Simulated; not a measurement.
2H MoS2, treated with RPBE (plane waves, PAW).

Numerical settings: plane-wave cutoff 520 eV, 12×12×4 k mesh (along the axes of the cell as run), Fermi–Dirac smearing 0.01 eV, no spin polarisation, scalar-relativistic PAW data made under PBE.

The cell is scaled about its equilibrium volume:

Shape and atoms are relaxed at each volume.

| V (Å³/atom) | P (GPa) | direct gap at Γ (eV) | smallest gap on the k mesh (eV) | c (Å) |
|---|---|---|---|---|
| 23.430 | 0.10 | 2.520 | 1.419 | 15.769 |
| 23.918 | 0.03 | 2.535 | 1.432 | 16.090 |
| 24.406 | 0.00 | 2.549 | 1.446 | 16.415 |
| 24.894 | 0.00 | 2.562 | 1.459 | 16.743 |
| 25.382 | -0.04 | 2.571 | 1.467 | 17.065 |

The fundamental gap (1.45 eV at the equilibrium volume, with added k points) lies elsewhere than Γ–Γ.

Measured, for comparison: band gap 1.23 eV (room temperature, not corrected to a static lattice, bulk 2H, our sources range from 1.23 to 1.29; as tabulated in Bastos et al. (2019), arXiv:1903.08112).

Note: RPBE has no dispersion term and hardly binds the layers. The relaxation started at 17.73 Å³/atom and ended at 24.41 Å³/atom, with the layers much too far apart. The gaps above are those of widely spaced layers, so their difference from the measured gap isn't RPBE's miss at the real layer spacing.

Spin–orbit coupling is not included.
